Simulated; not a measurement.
# MgSiH (doublet): PBE, BLYP, r2SCAN, B97M-V, PBE0, B3LYP, wB97M-V over vertical spin and charge gaps, def2-QZVPP

Aim: run MgSiH (doublet) with these functionals over vertical spin and charge gaps, and hold them against the top wave-function level at the same points.

Method: def2-QZVPP, all electrons in the functionals; program: unnamed code, Gaussian basis.

To be run: PBE, BLYP, r2SCAN, B97M-V, PBE0, B3LYP, wB97M-V, at charge 0, doublet; charge 0, quartet; charge 1, singlet; charge 1, triplet.

2 further runs of the same task are left out: 2 set aside as unsound or not needed.

### Step 1. What is computed

The geometry is a PBE0/def2-TZVP stationary point (not a proven minimum).

3 atoms, charge 0, spin multiplicity 2.

Atoms are counted from 1 here; the program's logs count them from 0.

Bond lengths: Si1–Mg2 2.611 Å, Mg2–H3 1.710 Å. Angles: Si1–Mg2–H3 180.0°.

No dispersion term is added; B97M-V, wB97M-V hold VV10 nonlocal correlation. B3LYP takes the VWN-RPA correlation.

The geometry shown and the zero of energy belong to the point charge 0, doublet. The yardstick, UCCSD(T), and other wave-function levels (R restricted, U unrestricted, valence and pair active spaces) come from earlier runs.

### Step 2. PBE, charge 0, doublet

Contents of in.yaml:

```yaml
crystal:
  periodic: [false, false, false]
  atoms:
    - {symbol: Si, position_ang: [0.000000, 0.000000, 2.310310]}
    - {symbol: Mg, position_ang: [0.000000, 0.000000, -0.300285]}
    - {symbol: H, position_ang: [0.000000, 0.000000, -2.010025]}
basis:
  gaussian: {orbitals: "def2-QZVPP.json"}
magnetization: {spin_polarized: true, initial_magnetization: 1}
hamiltonian: {xc: {name: PBE}}
output: {orbitals: {seedname: orbitals}}
```

The run is started by

```bash
$ dft run in.yaml --threads 1 --pin off --events-out ev --progress --plain --max-ram 2393MiB
```

The log of the run (excerpt; [...] marks lines left out):

```text
Functional definition: PBE
  name "PBE"
  cite "Perdew, Burke & Ernzerhof, Phys. Rev. Lett. 77, 3865 (1996) doi:10.1103/PhysRevLett.77.3865"
  parent pbe
[...]
791 factors; their error is unknown
[...]
mean field -13328.28942646 eV, -489.8056021832 hartree, gradient 2.3e-5 eV, S^2 1.346587; 15 other end points of the search recorded, 0 dependent functions left out
reference -13328.28947146 eV, -489.8056038372 hartree; 14, 13 occupied and 149, 150 virtual orbitals, 791 factors
Total energy: -13328.28947146 eV, -489.8056038372 hartree
```

It took 26 s on 1 thread of Arm Neoverse V1, shared host; peak memory 0.33 GiB.

From the report: ⟨S²⟩ of the determinant 1.347 (pure doublet: 0.75). The determinant is far from a pure spin state, so its energy mixes those of several spin states (harmless only where they are near-degenerate, as at dissociation).

### Step 3. PBE, charge 0, quartet

Edit in.yaml of step 2 so:

```diff
@@ -8,3 +8,3 @@
   gaussian: {orbitals: "def2-QZVPP.json"}
-magnetization: {spin_polarized: true, initial_magnetization: 1}
+magnetization: {spin_polarized: true, initial_magnetization: 3}
 hamiltonian: {xc: {name: PBE}}
```

Same command.

The log of the run (excerpt; [...] marks lines left out):

```text
Functional definition: PBE
  name "PBE"
  cite "Perdew, Burke & Ernzerhof, Phys. Rev. Lett. 77, 3865 (1996) doi:10.1103/PhysRevLett.77.3865"
  parent pbe
[...]
791 factors; their error is unknown
[...]
mean field -13328.33853276 eV, -489.8074068065 hartree, gradient 2.1e-5 eV, S^2 3.751239; 0 other end points of the search recorded, 0 dependent functions left out
reference -13328.33858152 eV, -489.8074085986 hartree; 15, 12 occupied and 148, 151 virtual orbitals, 791 factors
Total energy: -13328.33858152 eV, -489.8074085986 hartree
```

Run time: 4 s. Hardware: 1 thread of Arm Neoverse V1, shared host.

From the report: ⟨S²⟩ of the determinant 3.751 (pure quartet: 3.75).

From charge 0, doublet: -0.049 eV.

### Step 4. PBE, charge 1, singlet

Edit in.yaml of step 3 so:

```diff
@@ -8,3 +8,4 @@
   gaussian: {orbitals: "def2-QZVPP.json"}
-magnetization: {spin_polarized: true, initial_magnetization: 3}
+total_charge: 1
+magnetization: {spin_polarized: true, initial_magnetization: 0}
 hamiltonian: {xc: {name: PBE}}
```

Launched as before.

The log of the run (excerpt; [...] marks lines left out):

```text
Functional definition: PBE
  name "PBE"
  cite "Perdew, Burke & Ernzerhof, Phys. Rev. Lett. 77, 3865 (1996) doi:10.1103/PhysRevLett.77.3865"
  parent pbe
[...]
791 factors; their error is unknown
[...]
mean field -13320.74666375 eV, -489.5284107665 hartree, gradient 1.0e-5 eV, S^2 0.775210; 16 other end points of the search recorded, 0 dependent functions left out
reference -13320.74670931 eV, -489.5284124409 hartree; 13, 13 occupied and 150, 150 virtual orbitals, 791 factors
Total energy: -13320.74670931 eV, -489.5284124409 hartree
```

It took 40 s on 1 thread of Arm Neoverse V1, shared host; peak memory 0.35 GiB.

From the report: ⟨S²⟩ of the determinant 0.775 (pure singlet: 0.00). The determinant is far from a pure spin state, so its energy mixes those of several spin states (harmless only where they are near-degenerate, as at dissociation).

From charge 0, doublet: +7.543 eV.

### Step 5. PBE, charge 1, triplet

Edit in.yaml of step 4 so:

```diff
@@ -9,3 +9,3 @@
 total_charge: 1
-magnetization: {spin_polarized: true, initial_magnetization: 0}
+magnetization: {spin_polarized: true, initial_magnetization: 2}
 hamiltonian: {xc: {name: PBE}}
```

Same command.

The log of the run (excerpt; [...] marks lines left out):

```text
Functional definition: PBE
  name "PBE"
  cite "Perdew, Burke & Ernzerhof, Phys. Rev. Lett. 77, 3865 (1996) doi:10.1103/PhysRevLett.77.3865"
  parent pbe
[...]
791 factors; their error is unknown
[...]
mean field -13320.74741864 eV, -489.5284385080 hartree, gradient 6.1e-5 eV, S^2 2.007892; 8 other end points of the search recorded, 0 dependent functions left out
reference -13320.74746530 eV, -489.5284402227 hartree; 14, 12 occupied and 149, 151 virtual orbitals, 791 factors
Total energy: -13320.74746530 eV, -489.5284402227 hartree
```

Run time: 17 s. Hardware: 1 thread of Arm Neoverse V1, shared host; peak memory 0.32 GiB.

From the report: ⟨S²⟩ of the determinant 2.008 (pure triplet: 2.00).

From charge 0, doublet: +7.542 eV.

### Step 6. BLYP, charge 0, doublet

Edit in.yaml of step 5 so:

```diff
@@ -8,5 +8,3 @@
   gaussian: {orbitals: "def2-QZVPP.json"}
-total_charge: 1
-magnetization: {spin_polarized: true, initial_magnetization: 2}
-hamiltonian: {xc: {name: PBE}}
-output: {orbitals: {seedname: orbitals}}
+magnetization: {spin_polarized: true, initial_magnetization: 1}
+hamiltonian: {xc: {name: BLYP}}
```

Same command.

The log of the run (excerpt; [...] marks lines left out):

```text
Functional definition: BLYP
  name "BLYP"
  cite "Becke, Phys. Rev. A 38, 3098 (1988) doi:10.1103/PhysRevA.38.3098"
  cite "Lee, Yang & Parr, Phys. Rev. B 37, 785 (1988) doi:10.1103/PhysRevB.37.785"
[...]
791 factors; their error is unknown
[...]
mean field -13336.02518482 eV, -490.0898860594 hartree, gradient 4.2e-5 eV, S^2 1.219983; 17 other end points of the search recorded, 0 dependent functions left out
reference -13336.02547293 eV, -490.0898966475 hartree; 14, 13 occupied and 149, 150 virtual orbitals, 791 factors
Total energy: -13336.02547293 eV, -490.0898966475 hartree
```

Run time: 29 s. Hardware: 1 thread of Arm Neoverse V1, shared host; peak memory 0.32 GiB.

From the report: ⟨S²⟩ of the determinant 1.220 (pure doublet: 0.75).

### Step 7. BLYP, charge 0, quartet

Edit in.yaml of step 6 so:

```diff
@@ -8,3 +8,3 @@
   gaussian: {orbitals: "def2-QZVPP.json"}
-magnetization: {spin_polarized: true, initial_magnetization: 1}
+magnetization: {spin_polarized: true, initial_magnetization: 3}
 hamiltonian: {xc: {name: BLYP}}
```

Launched as before.

The log of the run (excerpt; [...] marks lines left out):

```text
Functional definition: BLYP
  name "BLYP"
  cite "Becke, Phys. Rev. A 38, 3098 (1988) doi:10.1103/PhysRevA.38.3098"
  cite "Lee, Yang & Parr, Phys. Rev. B 37, 785 (1988) doi:10.1103/PhysRevB.37.785"
[...]
791 factors; their error is unknown
[...]
mean field -13335.89978537 eV, -490.0852777148 hartree, gradient 2.2e-5 eV, S^2 3.751704; 0 other end points of the search recorded, 0 dependent functions left out
reference -13335.90007774 eV, -490.0852884593 hartree; 15, 12 occupied and 148, 151 virtual orbitals, 791 factors
Total energy: -13335.90007774 eV, -490.0852884593 hartree
```

Wall time 4.3 s (1 thread of Arm Neoverse V1, shared host).

From the report: ⟨S²⟩ of the determinant 3.752 (pure quartet: 3.75).

From charge 0, doublet: +0.125 eV.

### Step 8. BLYP, charge 1, singlet

Edit in.yaml of step 7 so:

```diff
@@ -8,3 +8,4 @@
   gaussian: {orbitals: "def2-QZVPP.json"}
-magnetization: {spin_polarized: true, initial_magnetization: 3}
+total_charge: 1
+magnetization: {spin_polarized: true, initial_magnetization: 0}
 hamiltonian: {xc: {name: BLYP}}
```

Same command.

The log of the run (excerpt; [...] marks lines left out):

```text
Functional definition: BLYP
  name "BLYP"
  cite "Becke, Phys. Rev. A 38, 3098 (1988) doi:10.1103/PhysRevA.38.3098"
  cite "Lee, Yang & Parr, Phys. Rev. B 37, 785 (1988) doi:10.1103/PhysRevB.37.785"
[...]
791 factors; their error is unknown
[...]
mean field -13328.71393977 eV, -489.8212027599 hartree, gradient 8.4e-6 eV, S^2 0.719872; 19 other end points of the search recorded, 0 dependent functions left out
reference -13328.71425008 eV, -489.8212141634 hartree; 13, 13 occupied and 150, 150 virtual orbitals, 791 factors
Total energy: -13328.71425008 eV, -489.8212141634 hartree
```

Wall time 44 s (1 thread of Arm Neoverse V1, shared host); peak memory 0.37 GiB.

From the report: ⟨S²⟩ of the determinant 0.720 (pure singlet: 0.00). The determinant is far from a pure spin state, so its energy mixes those of several spin states (harmless only where they are near-degenerate, as at dissociation).

From charge 0, doublet: +7.311 eV.

### Step 9. BLYP, charge 1, triplet

Edit in.yaml of step 8 so:

```diff
@@ -9,3 +9,3 @@
 total_charge: 1
-magnetization: {spin_polarized: true, initial_magnetization: 0}
+magnetization: {spin_polarized: true, initial_magnetization: 2}
 hamiltonian: {xc: {name: BLYP}}
```

Launched as before.

The log of the run (excerpt; [...] marks lines left out):

```text
Functional definition: BLYP
  name "BLYP"
  cite "Becke, Phys. Rev. A 38, 3098 (1988) doi:10.1103/PhysRevA.38.3098"
  cite "Lee, Yang & Parr, Phys. Rev. B 37, 785 (1988) doi:10.1103/PhysRevB.37.785"
[...]
791 factors; their error is unknown
[...]
mean field -13328.64043706 eV, -489.8185015849 hartree, gradient 5.5e-5 eV, S^2 2.008626; 8 other end points of the search recorded, 0 dependent functions left out
reference -13328.64074388 eV, -489.8185128605 hartree; 14, 12 occupied and 149, 151 virtual orbitals, 791 factors
Total energy: -13328.64074388 eV, -489.8185128605 hartree
```

It took 19 s on 1 thread of Arm Neoverse V1, shared host; peak memory 0.31 GiB.

From the report: ⟨S²⟩ of the determinant 2.009 (pure triplet: 2.00).

From charge 0, doublet: +7.385 eV.

### Step 10. r2SCAN, charge 0, doublet

Edit in.yaml of step 9 so:

```diff
@@ -8,4 +8,3 @@
   gaussian: {orbitals: "def2-QZVPP.json"}
-total_charge: 1
-magnetization: {spin_polarized: true, initial_magnetization: 2}
-hamiltonian: {xc: {name: BLYP}}
+magnetization: {spin_polarized: true, initial_magnetization: 1}
+hamiltonian: {xc: {name: r2SCAN}}
```

Launched as before.

The log of the run (excerpt; [...] marks lines left out):

```text
Functional definition: r2SCAN
  name "r2SCAN"
  cite "Furness, Kaplan, Ning, Perdew & Sun, J. Phys. Chem. Lett. 11, 8208 (2020) doi:10.1021/acs.jpclett.0c02405"
  cite "Furness, Kaplan, Ning, Perdew & Sun, J. Phys. Chem. Lett. 11, 9248 (2020) doi:10.1021/acs.jpclett.0c03077"
  parent r2scan
[...]
791 factors; their error is unknown
[...]
mean field -13334.23772726 eV, -490.0241982057 hartree, gradient 2.4e-5 eV, S^2 1.527703; 15 other end points of the search recorded, 0 dependent functions left out
reference -13334.23774873 eV, -490.0241989948 hartree; 14, 13 occupied and 149, 150 virtual orbitals, 791 factors
Total energy: -13334.23774873 eV, -490.0241989948 hartree
```

Wall time 53 s (1 thread of Arm Neoverse V1, shared host); peak memory 0.37 GiB.

From the report: ⟨S²⟩ of the determinant 1.528 (pure doublet: 0.75). The determinant is far from a pure spin state, so its energy mixes those of several spin states (harmless only where they are near-degenerate, as at dissociation).

### Step 11. r2SCAN, charge 0, quartet

Edit in.yaml of step 10 so:

```diff
@@ -8,3 +8,3 @@
   gaussian: {orbitals: "def2-QZVPP.json"}
-magnetization: {spin_polarized: true, initial_magnetization: 1}
+magnetization: {spin_polarized: true, initial_magnetization: 3}
 hamiltonian: {xc: {name: r2SCAN}}
```

The command is unchanged.

The log of the run (excerpt; [...] marks lines left out):

```text
Functional definition: r2SCAN
  name "r2SCAN"
  cite "Furness, Kaplan, Ning, Perdew & Sun, J. Phys. Chem. Lett. 11, 8208 (2020) doi:10.1021/acs.jpclett.0c02405"
  cite "Furness, Kaplan, Ning, Perdew & Sun, J. Phys. Chem. Lett. 11, 9248 (2020) doi:10.1021/acs.jpclett.0c03077"
  parent r2scan
[...]
791 factors; their error is unknown
[...]
mean field -13334.31551034 eV, -490.0270566815 hartree, gradient 5.1e-5 eV, S^2 3.752202; 0 other end points of the search recorded, 0 dependent functions left out
reference -13334.31553231 eV, -490.0270574886 hartree; 15, 12 occupied and 148, 151 virtual orbitals, 791 factors
Total energy: -13334.31553231 eV, -490.0270574886 hartree
```

It took 8.5 s on 1 thread of Arm Neoverse V1, shared host.

From the report: ⟨S²⟩ of the determinant 3.752 (pure quartet: 3.75).

From charge 0, doublet: -0.078 eV.

### Step 12. r2SCAN, charge 1, singlet

Edit in.yaml of step 11 so:

```diff
@@ -8,3 +8,4 @@
   gaussian: {orbitals: "def2-QZVPP.json"}
-magnetization: {spin_polarized: true, initial_magnetization: 3}
+total_charge: 1
+magnetization: {spin_polarized: true, initial_magnetization: 0}
 hamiltonian: {xc: {name: r2SCAN}}
```

Same command.

The log of the run (excerpt; [...] marks lines left out):

```text
Functional definition: r2SCAN
  name "r2SCAN"
  cite "Furness, Kaplan, Ning, Perdew & Sun, J. Phys. Chem. Lett. 11, 8208 (2020) doi:10.1021/acs.jpclett.0c02405"
  cite "Furness, Kaplan, Ning, Perdew & Sun, J. Phys. Chem. Lett. 11, 9248 (2020) doi:10.1021/acs.jpclett.0c03077"
  parent r2scan
[...]
791 factors; their error is unknown
[...]
mean field -13326.52561551 eV, -489.7407833264 hartree, gradient 1.3e-5 eV, S^2 0.854317; 17 other end points of the search recorded, 0 dependent functions left out
reference -13326.52563392 eV, -489.7407840030 hartree; 13, 13 occupied and 150, 150 virtual orbitals, 791 factors
Total energy: -13326.52563392 eV, -489.7407840030 hartree
```

It took 85 s on 1 thread of Arm Neoverse V1, shared host; peak memory 0.39 GiB.

From the report: ⟨S²⟩ of the determinant 0.854 (pure singlet: 0.00). The determinant is far from a pure spin state, so its energy mixes those of several spin states (harmless only where they are near-degenerate, as at dissociation).

From charge 0, doublet: +7.712 eV.

### Step 13. r2SCAN, charge 1, triplet

Edit in.yaml of step 12 so:

```diff
@@ -9,3 +9,3 @@
 total_charge: 1
-magnetization: {spin_polarized: true, initial_magnetization: 0}
+magnetization: {spin_polarized: true, initial_magnetization: 2}
 hamiltonian: {xc: {name: r2SCAN}}
```

The command is unchanged.

The log of the run (excerpt; [...] marks lines left out):

```text
Functional definition: r2SCAN
  name "r2SCAN"
  cite "Furness, Kaplan, Ning, Perdew & Sun, J. Phys. Chem. Lett. 11, 8208 (2020) doi:10.1021/acs.jpclett.0c02405"
  cite "Furness, Kaplan, Ning, Perdew & Sun, J. Phys. Chem. Lett. 11, 9248 (2020) doi:10.1021/acs.jpclett.0c03077"
  parent r2scan
[...]
791 factors; their error is unknown
[...]
mean field -13326.57106872 eV, -489.7424537013 hartree, gradient 1.7e-5 eV, S^2 2.017229; 9 other end points of the search recorded, 0 dependent functions left out
reference -13326.57108743 eV, -489.7424543887 hartree; 14, 12 occupied and 149, 151 virtual orbitals, 791 factors
Total energy: -13326.57108743 eV, -489.7424543887 hartree
```

It took 29 s on 1 thread of Arm Neoverse V1, shared host; peak memory 0.36 GiB.

From the report: ⟨S²⟩ of the determinant 2.017 (pure triplet: 2.00).

From charge 0, doublet: +7.667 eV.

### Step 14. B97M-V, charge 0, doublet

Edit in.yaml of step 13 so:

```diff
@@ -8,4 +8,3 @@
   gaussian: {orbitals: "def2-QZVPP.json"}
-total_charge: 1
-magnetization: {spin_polarized: true, initial_magnetization: 2}
-hamiltonian: {xc: {name: r2SCAN}}
+magnetization: {spin_polarized: true, initial_magnetization: 1}
+hamiltonian: {xc: {name: B97M-V}}
```

Launched as before.

The log of the run (excerpt; [...] marks lines left out):

```text
Functional definition: B97M-V
  name "B97M-V"
  cite "Mardirossian & Head-Gordon, J. Chem. Phys. 142, 074111 (2015) doi:10.1063/1.4907719"
  cite "Becke, J. Chem. Phys. 107, 8554 (1997) doi:10.1063/1.475007"
  cite "Vydrov & Van Voorhis, J. Chem. Phys. 133, 244103 (2010) doi:10.1063/1.3521275"
  # Of w^i u^j: cxij and so on, Table III.
[...]
  gx(w, u) = cx00 + cx01*u + cx02*u^2 + (cx10 + cx11*u)*w
[...]
  gos(w, u) = cos00 + cos01*u + cos03*u^3 + cos10*w + cos32*w^3*u^2
[...]
      + integral(e_c_pw_mod_opposite_spin*gos(b97_w_opposite, b97_u_opposite)) + vv10(b, c)
791 factors; their error is unknown
[...]
mean field -13332.53102053 eV, -489.9614778904 hartree, gradient 1.6e-5 eV, S^2 1.116865; 15 other end points of the search recorded, 0 dependent functions left out
reference -13332.53108769 eV, -489.9614803585 hartree; 14, 13 occupied and 149, 150 virtual orbitals, 791 factors
Total energy: -13332.53108769 eV, -489.9614803585 hartree
```

Wall time 78 s (1 thread of Arm Neoverse V1, shared host); peak memory 0.44 GiB.

From the report: ⟨S²⟩ of the determinant 1.117 (pure doublet: 0.75).

### Step 15. B97M-V, charge 0, quartet

Edit in.yaml of step 14 so:

```diff
@@ -8,3 +8,3 @@
   gaussian: {orbitals: "def2-QZVPP.json"}
-magnetization: {spin_polarized: true, initial_magnetization: 1}
+magnetization: {spin_polarized: true, initial_magnetization: 3}
 hamiltonian: {xc: {name: B97M-V}}
```

Same command.

The log of the run (excerpt; [...] marks lines left out):

```text
Functional definition: B97M-V
  name "B97M-V"
  cite "Mardirossian & Head-Gordon, J. Chem. Phys. 142, 074111 (2015) doi:10.1063/1.4907719"
  cite "Becke, J. Chem. Phys. 107, 8554 (1997) doi:10.1063/1.475007"
  cite "Vydrov & Van Voorhis, J. Chem. Phys. 133, 244103 (2010) doi:10.1063/1.3521275"
  # Of w^i u^j: cxij and so on, Table III.
[...]
  gx(w, u) = cx00 + cx01*u + cx02*u^2 + (cx10 + cx11*u)*w
[...]
  gos(w, u) = cos00 + cos01*u + cos03*u^3 + cos10*w + cos32*w^3*u^2
[...]
      + integral(e_c_pw_mod_opposite_spin*gos(b97_w_opposite, b97_u_opposite)) + vv10(b, c)
791 factors; their error is unknown
[...]
mean field -13332.63229011 eV, -489.9651994788 hartree, gradient 3.0e-5 eV, S^2 3.753016; 0 other end points of the search recorded, 0 dependent functions left out
reference -13332.63236206 eV, -489.9652021228 hartree; 15, 12 occupied and 148, 151 virtual orbitals, 791 factors
Total energy: -13332.63236206 eV, -489.9652021228 hartree
```

Wall time 12 s (1 thread of Arm Neoverse V1, shared host); peak memory 0.29 GiB.

From the report: ⟨S²⟩ of the determinant 3.753 (pure quartet: 3.75).

From charge 0, doublet: -0.101 eV.

### Step 16. B97M-V, charge 1, singlet

Edit in.yaml of step 15 so:

```diff
@@ -8,3 +8,4 @@
   gaussian: {orbitals: "def2-QZVPP.json"}
-magnetization: {spin_polarized: true, initial_magnetization: 3}
+total_charge: 1
+magnetization: {spin_polarized: true, initial_magnetization: 0}
 hamiltonian: {xc: {name: B97M-V}}
```

The command is unchanged.

The log of the run (excerpt; [...] marks lines left out):

```text
Functional definition: B97M-V
  name "B97M-V"
  cite "Mardirossian & Head-Gordon, J. Chem. Phys. 142, 074111 (2015) doi:10.1063/1.4907719"
  cite "Becke, J. Chem. Phys. 107, 8554 (1997) doi:10.1063/1.475007"
  cite "Vydrov & Van Voorhis, J. Chem. Phys. 133, 244103 (2010) doi:10.1063/1.3521275"
  # Of w^i u^j: cxij and so on, Table III.
[...]
  gx(w, u) = cx00 + cx01*u + cx02*u^2 + (cx10 + cx11*u)*w
[...]
  gos(w, u) = cos00 + cos01*u + cos03*u^3 + cos10*w + cos32*w^3*u^2
[...]
      + integral(e_c_pw_mod_opposite_spin*gos(b97_w_opposite, b97_u_opposite)) + vv10(b, c)
791 factors; their error is unknown
[...]
mean field -13324.92771363 eV, -489.6820615155 hartree, gradient 2.3e-5 eV, S^2 0.629100; 15 other end points of the search recorded, 0 dependent functions left out
reference -13324.92777987 eV, -489.6820639499 hartree; 13, 13 occupied and 150, 150 virtual orbitals, 791 factors
Total energy: -13324.92777987 eV, -489.6820639499 hartree
```

Run time: 91 s. Hardware: 1 thread of Arm Neoverse V1, shared host; peak memory 0.42 GiB.

From the report: ⟨S²⟩ of the determinant 0.629 (pure singlet: 0.00). The determinant is far from a pure spin state, so its energy mixes those of several spin states (harmless only where they are near-degenerate, as at dissociation).

From charge 0, doublet: +7.603 eV.

### Step 17. B97M-V, charge 1, triplet

Edit in.yaml of step 16 so:

```diff
@@ -9,3 +9,3 @@
 total_charge: 1
-magnetization: {spin_polarized: true, initial_magnetization: 0}
+magnetization: {spin_polarized: true, initial_magnetization: 2}
 hamiltonian: {xc: {name: B97M-V}}
```

Same command.

The log of the run (excerpt; [...] marks lines left out):

```text
Functional definition: B97M-V
  name "B97M-V"
  cite "Mardirossian & Head-Gordon, J. Chem. Phys. 142, 074111 (2015) doi:10.1063/1.4907719"
  cite "Becke, J. Chem. Phys. 107, 8554 (1997) doi:10.1063/1.475007"
  cite "Vydrov & Van Voorhis, J. Chem. Phys. 133, 244103 (2010) doi:10.1063/1.3521275"
  # Of w^i u^j: cxij and so on, Table III.
[...]
  gx(w, u) = cx00 + cx01*u + cx02*u^2 + (cx10 + cx11*u)*w
[...]
  gos(w, u) = cos00 + cos01*u + cos03*u^3 + cos10*w + cos32*w^3*u^2
[...]
      + integral(e_c_pw_mod_opposite_spin*gos(b97_w_opposite, b97_u_opposite)) + vv10(b, c)
791 factors; their error is unknown
[...]
mean field -13324.95506202 eV, -489.6830665502 hartree, gradient 3.5e-5 eV, S^2 2.004592; 8 other end points of the search recorded, 0 dependent functions left out
reference -13324.95512956 eV, -489.6830690324 hartree; 14, 12 occupied and 149, 151 virtual orbitals, 791 factors
Total energy: -13324.95512956 eV, -489.6830690324 hartree
```

Wall time 41 s (1 thread of Arm Neoverse V1, shared host); peak memory 0.43 GiB.

From the report: ⟨S²⟩ of the determinant 2.005 (pure triplet: 2.00).

From charge 0, doublet: +7.576 eV.

[end of part 1 of 2]
